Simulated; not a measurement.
TiO2 (anatase, space group No. 141), DFT-PBE with PAW potentials, all energies at zero smearing, with the estimated change up to a 700 eV cutoff added, with one set of potentials and settings (totals compare only within such a set). Cell of 6 atoms (2 Ti, 4 O): -7277.535 eV.

```csv
element,reference phase,E (eV/atom)
Ti,"P6/mmm, 3 atoms in the cell",-2499.6763
O,"C2/m, 4 atoms in the cell, spin-polarised",-565.0042
```

Formation energy per atom, worked out: (-7277.535 − 2×(-2499.6763) − 4×(-565.0042))/6 = -3.028 eV/atom (-292 kJ per mol of atoms), at 0 K, without zero-point energy or fitted corrections.

Measured, for comparison: ΔH_f (eV/atom) -3.24 [room temperature; 298 K; as given in arXiv:1811.08952] against -3.03. The calculation is for a static lattice.

Space group I4_1/amd (anatase). Symmetry was held in the PBE relaxation. The run is not spin-polarised. The references are the lowest solids computed at this level, not always the standard phases (solids in place of the gases).

Potentials: the earlier of the program's two PAW sets.
